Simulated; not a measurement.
CuAu (L1₀ or tetragonal B2, P4/mmm), r²SCAN (plane waves, PAW), all energies at zero smearing, with the estimated change up to a 700 eV cutoff added, with one set of potentials and settings (totals compare only within such a set). Cell of 2 atoms (1 Cu, 1 Au): -19794.864 eV.

```tsv
element	reference phase	E (eV/atom)
Cu	Fm-3m, 1 atoms in the cell	-6631.2396
Au	Fm-3m, 1 atoms in the cell	-13163.5078
```

Formation energy per atom, worked out: (-19794.864 − 1×(-6631.2396) − 1×(-13163.5078))/2 = -0.058 eV/atom (-6 kJ per mol of atoms), at 0 K, without zero-point energy or fitted corrections.

Measured, for comparison: ΔH_f (eV/atom) -0.09 [room temperature; 320 K; as given in Niraj K. Nepal, Santosh Adhikari, Jefferson E. Bates et al., Physical review. B. (2019), arXiv:1905.09348] against -0.06. The calculation is for a static lattice.

Its axis ratio c/a = 1.22 departs by over 6 % from that of the usual cell of this phase: another minimum, or an error of the functional. Symmetry was held in the r²SCAN relaxation; whether a distortion lowers the energy is not shown. The run is not spin-polarised. The references are the lowest solids computed at this level, not always the standard phases. Spin–orbit coupling is left out wherever it is not named.

Potentials: the later of the program's two PAW sets.
